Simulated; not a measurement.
**CHBN+ (quintet): correlated methods under varied settings**

What do other methods and options give for CHBN+ (quintet) at this geometry, and how long do they take?

Method: the settings change from run to run; program: unnamed code, Gaussian basis.

19 further runs of the same task are left out: 7 that didn't finish, 12 set aside as unsound or not needed.

## (1) The system

The geometry is a PBE0/def2-TZVP stationary point (not a proven minimum) of the parent state, kept for this charge and spin.

4 atoms, charge 1, spin multiplicity 5.

Atoms are counted from 1 here; the program's logs count them from 0.

Bond lengths: B1–N2 1.277 Å, B1–H4 1.169 Å, N2–C3 1.253 Å. Angles: N2–B1–H4 180.0°, B1–N2–C3 180.0°.

## (2) MP2 on UHF/6-31G*

Input file in.yaml:

```yaml
crystal:
  periodic: [false, false, false]
  atoms:
    - {symbol: B, position_ang: [0.000000, 0.000000, 0.659600]}
    - {symbol: N, position_ang: [0.000000, 0.000000, -0.617700]}
    - {symbol: C, position_ang: [0.000000, 0.000000, -1.870800]}
    - {symbol: H, position_ang: [0.000000, 0.000000, 1.828900]}
basis:
  gaussian: {orbitals: "6-31G*"}
total_charge: 1
magnetization: {spin_polarized: true, initial_magnetization: 4}
correlation: {method: mp2, electrons: outside_noble_gas}
accuracy: high
output: {forces: true}
```

Launch:

```
> dft run in.yaml --threads 1 --pin off --events-out ev --progress --plain --max-ram 2393MiB
```

The log of the run:

```text
Functional definition: HF
  name "HF"
  cite "Fock, Z. Phys. 61, 126 (1930) doi:10.1007/BF01340294"
  parent pbe
  exchange = exact_x
  correlation = 0
904 factors; integrals over basis functions are off by at most 3.2e-9 eV
mean field evaluation 1: about -3170.5651 eV, gradient 4.0e1 eV
mean field evaluation 2: about -3170.6641 eV, gradient 4.0e1 eV
mean field evaluation 4: about -3182.3591 eV, gradient 1.5e1 eV
mean field evaluation 8: about -3184.0973 eV, gradient 4.7e-1 eV
mean field evaluation 16: about -3184.1023 eV, gradient 2.9e-6 eV
mean field evaluation 32: about -3181.2382 eV, gradient 1.1e-7 eV
mean field evaluation 64: about -3172.0616 eV, gradient 2.3e1 eV
mean field evaluation 96: about -3174.9151 eV, gradient 2.3e0 eV
mean field -3184.10230843 eV, -117.0136015728 hartree, gradient 6.5e-8 eV, S^2 6.022557; 4 other end points of the search recorded, 0 dependent functions left out
3 core orbitals not correlated: weight in the atoms' cores, before any rotation towards them, 1.000 or more for the frozen orbitals, at most 0.000 for the correlated occupied ones
reference -3184.10230843 eV, -117.0136015728 hartree; 8, 4 occupied and 36, 40 virtual orbitals, 904 factors
second order -6.06120855 eV of doubles, -0.00000000 eV of singles
the calculation of the forces begins
Total energy: -3190.16351699 eV, -117.2363468787 hartree
Atom 0 at     0.000000     0.000000     0.659600 Å, force    -0.000000     0.000000     3.166483 eV/Å
Atom 1 at     0.000000     0.000000    -0.617700 Å, force     0.000000    -0.000000     5.737732 eV/Å
Atom 2 at     0.000000     0.000000    -1.870800 Å, force    -0.000000     0.000000    -8.935174 eV/Å
Atom 3 at     0.000000     0.000000     1.828900 Å, force     0.000000    -0.000000     0.030958 eV/Å
Dipole moment:    -0.000000     0.000000     0.366986 e Å
```

Wall time 4.4 s (1 thread of AMD EPYC, shared host).

From the report: ⟨S²⟩ of the determinant 6.023 (pure quintet: 6.00).

## (3) BCCD(T) on ROHF/6-31G*

Changes to in.yaml since step 2:

```diff
@@ -10,5 +10,3 @@
 total_charge: 1
-magnetization: {spin_polarized: true, initial_magnetization: 4}
-correlation: {method: mp2, electrons: outside_noble_gas}
-accuracy: high
-output: {forces: true}
+magnetization: {spin_polarized: false, initial_magnetization: 4}
+correlation: {method: bccd_t, electrons: valence, diis_vectors: 4}
```

Same command.

The log of the run, shortened:

```text
Functional definition: HF
  name "HF"
  cite "Fock, Z. Phys. 61, 126 (1930) doi:10.1007/BF01340294"
  parent pbe
[...]
453 factors; integrals over basis functions are off by at most 1.3e-3 eV
[...]
mean field -3183.93000022 eV, -117.0072693628 hartree, gradient 8.1e-6 eV, S^2 6.000000; 5 other end points of the search recorded, 0 dependent functions left out
[...]
determinant -3183.93000022 eV, -117.0072693628 hartree, with singles and doubles -3190.99608280 eV, -117.2669431082 hartree
determinant -3179.72465417 eV, -116.8527257459 hartree, with singles and doubles -3188.70040964 eV, -117.1825786754 hartree
3 core orbitals not correlated: weight in the atoms' cores, before any rotation towards them, 1.000 or more for the frozen orbitals, at most 0.000 for the correlated occupied ones
reference -3183.93000022 eV, -117.0072693628 hartree; 8, 4 occupied and 36, 40 virtual orbitals, 453 factors
second order -6.13519765 eV of doubles, -0.10055575 eV of singles
cycle   1  -7.05569568 eV  change    1.0e-2 eV  update   1.6e-2
[...]
cycle  11  -7.05412253 eV  change    1.1e-6 eV  update   6.8e-6
perturbative correction -0.23163199 eV, -0.0085123188 hartree
Total energy: -3191.21575475 eV, -117.2750159032 hartree
```

It took 10 s on 1 thread of AMD EPYC, shared host.

From the report: correlation -7.2858 eV; largest double amplitude 0.06.

## (4) CCSDT(Q) on UHF/STO-3G

Changes to in.yaml since step 3:

```diff
@@ -8,5 +8,6 @@
 basis:
-  gaussian: {orbitals: "6-31G*"}
+  gaussian: {orbitals: STO-3G}
 total_charge: 1
-magnetization: {spin_polarized: false, initial_magnetization: 4}
-correlation: {method: bccd_t, electrons: valence, diis_vectors: 4}
+magnetization: {spin_polarized: true, initial_magnetization: 4}
+correlation: {method: ccsdt_q, electrons: all}
+accuracy: high
```

Launched as before.

The log of the run, shortened:

```text
Functional definition: HF
  name "HF"
  cite "Fock, Z. Phys. 61, 126 (1930) doi:10.1007/BF01340294"
  parent pbe
[...]
271 factors; integrals over basis functions are off by at most 3.0e-8 eV
[...]
mean field -3144.59349077 eV, -115.5616793036 hartree, gradient 7.6e-8 eV, S^2 6.023716; 4 other end points of the search recorded, 0 dependent functions left out
determinant -3144.59349077 eV, -115.5616793036 hartree, with singles and doubles -3147.45071405 eV, -115.6666803227 hartree
determinant -3141.82013925 eV, -115.4597605152 hartree, with singles and doubles -3145.27563577 eV, -115.5867476700 hartree
reference -3144.59349077 eV, -115.5616793036 hartree; 11, 7 occupied and 5, 9 virtual orbitals, 271 factors
second order -2.15533806 eV of doubles, -0.00000000 eV of singles
cycle   1  -2.51598301 eV  change   -3.6e-1 eV  update   8.4e-2
[...]
cycle  30  -2.99336584 eV  change  -2.4e-10 eV  update   1.5e-9
perturbative correction 0.00294634 eV, 0.0001082759 hartree
Total energy: -3147.58391027 eV, -115.6715751934 hartree
```

It took 16 s on 1 thread of AMD EPYC, shared host.

From the report: ⟨S²⟩ of the determinant 6.024 (pure quintet: 6.00); correlation -2.9904 eV; T1 0.018; largest double amplitude 0.11.

## (5) CCSD(T) on ROHF/cc-pVDZ

Changes to in.yaml since step 4:

```diff
@@ -8,6 +8,7 @@
 basis:
-  gaussian: {orbitals: STO-3G}
+  gaussian: {orbitals: cc-pVDZ}
 total_charge: 1
-magnetization: {spin_polarized: true, initial_magnetization: 4}
-correlation: {method: ccsdt_q, electrons: all}
+magnetization: {spin_polarized: false, initial_magnetization: 4}
+correlation: {method: ccsd_t, electrons: outside_noble_gas}
 accuracy: high
+output: {forces: true}
```

Same command.

The log of the run, shortened:

```text
Functional definition: HF
  name "HF"
  cite "Fock, Z. Phys. 61, 126 (1930) doi:10.1007/BF01340294"
  parent pbe
[...]
929 factors; integrals over basis functions are off by at most 3.1e-9 eV
[...]
mean field -3184.04401723 eV, -117.0114594106 hartree, gradient 1.7e-8 eV, S^2 6.000000; 4 other end points of the search recorded, 0 dependent functions left out
[...]
determinant -3184.04401723 eV, -117.0114594106 hartree, with singles and doubles -3191.13867661 eV, -117.2721833339 hartree
determinant -3179.96442883 eV, -116.8615373022 hartree, with singles and doubles -3188.88937520 eV, -117.1895230319 hartree
3 core orbitals not correlated: weight in the atoms' cores, before any rotation towards them, 1.000 or more for the frozen orbitals, at most 0.000 for the correlated occupied ones
reference -3184.04401723 eV, -117.0114594106 hartree; 8, 4 occupied and 36, 40 virtual orbitals, 929 factors
second order -6.11339364 eV of doubles, -0.10234236 eV of singles
cycle   1  -7.09544530 eV  change   -7.9e-4 eV  update   1.4e-3
[...]
cycle  20  -7.09672203 eV  change   9.3e-11 eV  update  6.6e-10
perturbative correction -0.21125060 eV, -0.0077633162 hartree
[...]
Total energy: -3191.35198985 eV, -117.2800224510 hartree
Atom 0 at     0.000000     0.000000     0.659600 Å, force    -0.000000    -0.000000     3.810790 eV/Å
Atom 1 at     0.000000     0.000000    -0.617700 Å, force     0.000000     0.000000     5.073801 eV/Å
Atom 2 at     0.000000     0.000000    -1.870800 Å, force     0.000000    -0.000000    -9.232552 eV/Å
Atom 3 at     0.000000     0.000000     1.828900 Å, force     0.000000     0.000000     0.347961 eV/Å
Dipole moment:    -0.000000    -0.000000     0.310649 e Å
```

Wall time 30 s (1 thread of AMD EPYC, shared host); peak memory 0.28 GiB.

From the report: correlation -7.3080 eV; T1 0.032; largest double amplitude 0.06.

## (6) BCCD(T) on ROHF/cc-pVDZ

Changes to in.yaml since step 5:

```diff
@@ -11,3 +11,3 @@
 magnetization: {spin_polarized: false, initial_magnetization: 4}
-correlation: {method: ccsd_t, electrons: outside_noble_gas}
+correlation: {method: bccd_t, electrons: outside_noble_gas}
 accuracy: high
```

Same command.

The log of the run, shortened:

```text
Functional definition: HF
  name "HF"
  cite "Fock, Z. Phys. 61, 126 (1930) doi:10.1007/BF01340294"
  parent pbe
[...]
929 factors; integrals over basis functions are off by at most 3.1e-9 eV
[...]
mean field -3184.04401723 eV, -117.0114594106 hartree, gradient 1.7e-8 eV, S^2 6.000000; 4 other end points of the search recorded, 0 dependent functions left out
[...]
determinant -3184.04401723 eV, -117.0114594106 hartree, with singles and doubles -3191.13867661 eV, -117.2721833339 hartree
determinant -3179.96442883 eV, -116.8615373022 hartree, with singles and doubles -3188.88937520 eV, -117.1895230319 hartree
3 core orbitals not correlated: weight in the atoms' cores, before any rotation towards them, 1.000 or more for the frozen orbitals, at most 0.000 for the correlated occupied ones
reference -3184.04401723 eV, -117.0114594106 hartree; 8, 4 occupied and 36, 40 virtual orbitals, 929 factors
second order -6.11339364 eV of doubles, -0.10234236 eV of singles
cycle   1  -7.08536732 eV  change    9.3e-3 eV  update   1.6e-2
[...]
cycle  23  -7.08376418 eV  change  -2.1e-10 eV  update  5.0e-10
perturbative correction -0.22301630 eV, -0.0081956977 hartree
[...]
Total energy: -3191.35079771 eV, -117.2799786405 hartree
Atom 0 at     0.000000     0.000000     0.659600 Å, force     0.000000    -0.000000     3.797683 eV/Å
Atom 1 at     0.000000     0.000000    -0.617700 Å, force    -0.000000     0.000000     5.089982 eV/Å
Atom 2 at     0.000000     0.000000    -1.870800 Å, force    -0.000000    -0.000000    -9.236687 eV/Å
Atom 3 at     0.000000     0.000000     1.828900 Å, force    -0.000000     0.000000     0.349022 eV/Å
Dipole moment:     0.000000    -0.000000     0.312300 e Å
```

Wall time 38 s (1 thread of AMD EPYC, shared host); peak memory 0.38 GiB.

From the report: correlation -7.3068 eV; largest double amplitude 0.06.

## (7) All runs side by side

Where basis and cores are those of an earlier UCCSDT(Q)/cc-pVDZ run (-3191.4054 eV), and the state is the same kind, the miss against it is given.

```tsv
level	correlated	functions	energy (eV)	from UCCSDT(Q) (meV)	time
MP2 on UHF/6-31G*	outside noble gas	47	-3190.1635		4.4 s
BCCD(T) on ROHF/6-31G*	valence	47	-3191.2158		10 s
CCSDT(Q) on UHF/STO-3G	all	16	-3147.5839		16 s
CCSD(T) on ROHF/cc-pVDZ	outside noble gas	47	-3191.3520	53.4	30 s
BCCD(T) on ROHF/cc-pVDZ	outside noble gas	47	-3191.3508	54.6	38 s
```

## (8) Summary of results

| quantity | value |
| --- | --- |
| runs | 5 |
| quickest | MP2 on UHF/6-31G*, 4.4 s |
| slowest | BCCD(T) on ROHF/cc-pVDZ, 38 s |

Total energies in different bases, with other cores or another treatment of relativity can't be set against each other. BCCD(T) on ROHF/cc-pVDZ took 9 times as long as MP2 on UHF/6-31G*; the jobs differ in more than the method. Among the correlated runs with a miss given, it spans +53 to +55 meV.
